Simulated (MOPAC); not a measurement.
Input file for MOPAC: AM1 on C2H4O (SMILES CC=O), a point of a bond scan (R = 1.500 Å).

```
AM1 1SCF PRECISE CHARGE=0 THREADS=1
C2H4O

C     -1.15037850 1     0.20769408 1    -0.11331610 1
C      0.31866688 1     0.27536418 1     0.18407995 1
O      1.11090296 1    -0.59345297 1    -0.07077745 1
H     -1.43028671 1     1.04635576 1    -0.75764252 1
H     -1.71561712 1     0.32455329 1     0.81604271 1
H     -1.40678075 1    -0.73523191 1    -0.59229731 1
H      0.65573062 1     1.21359711 1     0.67553361 1
```

The log:

```
*******************************************************************************
 **                                                                           **
 **                              MOPAC v23.2.5                                **
 **                                                                           **
 *******************************************************************************
 ** MOPAC's Digital Object Identifier: https://doi.org/10.5281/zenodo.6511958 **
 **                                                                           **
 ** Please cite the open-source release paper for use of this MOPAC version:  **
 ** J. E. Moussa and J. J. P. Stewart (2026)                                  **
 ** MOPAC: An open-source semiempirical molecular orbital program             **
 ** J. Open Source Softw., 11(119), 8025, https://doi.org/10.21105/joss.08025 **
 *******************************************************************************

                              AM1 CALCULATION RESULTS

 *******************************************************************************
 *  AM1        - The AM1 Hamiltonian to be used
 *
 *
 *
 *                 CHARGE ON SYSTEM = 0
 *
 *
 *
 *  PRECISE    - TIGHTER CRITERIA TO BE USED
 *  1SCF       - DO 1 SCF AND THEN STOP
 *  THREADS=1  - MULTI-THREADING NOT USED
 *  T=         - A TIME OF 172800.0 SECONDS REQUESTED
 *  DUMP=N     - RESTART FILE WRITTEN EVERY 7200.0 SECONDS REQUESTED
 *******************************************************************************
AM1 1SCF PRECISE CHARGE=0 THREADS=1
 C2H4O

   ATOM   CHEMICAL          X               Y               Z
  NUMBER   SYMBOL      (ANGSTROMS)     (ANGSTROMS)     (ANGSTROMS)

     1       C         -1.15037850  *   0.20769408  *  -0.11331610  *
     2       C          0.31866688  *   0.27536418  *   0.18407995  *
     3       O          1.11090296  *  -0.59345297  *  -0.07077745  *
     4       H         -1.43028671  *   1.04635576  *  -0.75764252  *
     5       H         -1.71561712  *   0.32455329  *   0.81604271  *
     6       H         -1.40678075  *  -0.73523191  *  -0.59229731  *
     7       H          0.65573062  *   1.21359711  *   0.67553361  *



          CARTESIAN COORDINATES

    NO.       ATOM           X           Y           Z

     1         C         -1.1504      0.2077     -0.1133
     2         C          0.3187      0.2754      0.1841
     3         O          1.1109     -0.5935     -0.0708
     4         H         -1.4303      1.0464     -0.7576
     5         H         -1.7156      0.3246      0.8160
     6         H         -1.4068     -0.7352     -0.5923
     7         H          0.6557      1.2136      0.6755

  H: (AM1): M.J.S. DEWAR ET AL, J. AM. CHEM. SOC. 107 3902-3909 (1985)
  C: (AM1): M.J.S. DEWAR ET AL, J. AM. CHEM. SOC. 107 3902-3909 (1985)
  O: (AM1): M.J.S. DEWAR ET AL, J. AM. CHEM. SOC. 107 3902-3909 (1985)

           Empirical Formula: C2 H4 O  =     7 atoms



      MOLECULAR POINT GROUP   :   Cs


      RHF CALCULATION, NO. OF DOUBLY OCCUPIED LEVELS = 9


 -------------------------------------------------------------------------------
 AM1 1SCF PRECISE CHARGE=0 THREADS=1
 C2H4O



     1SCF WAS SPECIFIED, SO BFGS WAS NOT USED
     SCF FIELD WAS ACHIEVED


                              AM1 CALCULATION
                                                       MOPAC v23.2.5 Linux




          FINAL HEAT OF FORMATION =        -39.58597 KCAL/MOL =    -165.62770 KJ/MOL


          COSMO AREA              =         81.28 SQUARE ANGSTROMS
          COSMO VOLUME            =         62.94 CUBIC ANGSTROMS

          IONIZATION POTENTIAL    =         10.667056 EV
          HOMO LUMO ENERGIES (EV) =        -10.667  0.989
          NO. OF FILLED LEVELS    =          9
          MOLECULAR WEIGHT        =         44.0530         POINT GROUP:  Cs

          MOLECULAR DIMENSIONS (Angstroms)

            Atom       Atom       Distance
            H     7    H     6     3.10794
            O     3    H     4     2.95599
            H     5    H     4     1.67561


          SCF CALCULATIONS        =          1





   ATOM   CHEMICAL          X               Y               Z
  NUMBER   SYMBOL      (ANGSTROMS)     (ANGSTROMS)     (ANGSTROMS)

     1       C         -1.15037850  *   0.20769408  *  -0.11331610  *
     2       C          0.31866688  *   0.27536418  *   0.18407995  *
     3       O          1.11090296  *  -0.59345297  *  -0.07077745  *
     4       H         -1.43028671  *   1.04635576  *  -0.75764252  *
     5       H         -1.71561712  *   0.32455329  *   0.81604271  *
     6       H         -1.40678075  *  -0.73523191  *  -0.59229731  *
     7       H          0.65573062  *   1.21359711  *   0.67553361  *

                             CARTESIAN COORDINATES

   1    C       -1.150378500     0.207694080    -0.113316100
   2    C        0.318666880     0.275364180     0.184079950
   3    O        1.110902960    -0.593452970    -0.070777450
   4    H       -1.430286710     1.046355760    -0.757642520
   5    H       -1.715617120     0.324553290     0.816042710
   6    H       -1.406780750    -0.735231910    -0.592297310
   7    H        0.655730620     1.213597110     0.675533610


           Empirical Formula: C2 H4 O  =     7 atoms



      MOLECULAR POINT GROUP   :   Cs


                  EIGENVALUES
 -39.82423 -31.46369 -22.40584 -17.32218 -15.83364 -15.65519 -13.54783 -13.23101
 -10.66706   0.98909   3.21214   3.88544   4.07554   4.26960   4.78360   6.38016


              NET ATOMIC CHARGES AND DIPOLE CONTRIBUTIONS

  ATOM NO.   TYPE          CHARGE      No. of ELECS.   s-Pop       p-Pop
    1          C          -0.288135        4.2881     1.22591     3.06222
    2          C           0.188672        3.8113     1.25569     2.55564
    3          O          -0.275351        6.2754     1.90330     4.37205
    4          H           0.099248        0.9008     0.90075
    5          H           0.099248        0.9008     0.90075
    6          H           0.104997        0.8950     0.89500
    7          H           0.071320        0.9287     0.92868
 DIPOLE           X         Y         Z       TOTAL
 POINT-CHG.    -1.573     1.445     0.378     2.169
 HYBRID        -0.272     0.236     0.059     0.365
 SUM           -1.845     1.682     0.437     2.534


          ATOMIC ORBITAL ELECTRON POPULATIONS

     Atom    s        px        py        pz
    1  C   1.22591   0.97761   1.04604   1.03858
    2  C   1.25569   0.89986   0.89695   0.75884
    3  O   1.90330   1.54766   1.42498   1.39941
    4  H   0.90075
    5  H   0.90075
    6  H   0.89500
    7  H   0.92868

 **********************
 *                    *
 * JOB ENDED NORMALLY *
 *                    *
 **********************




 == MOPAC DONE ==
```

The run finished.

Cost: very roughly 0.020 core-seconds.
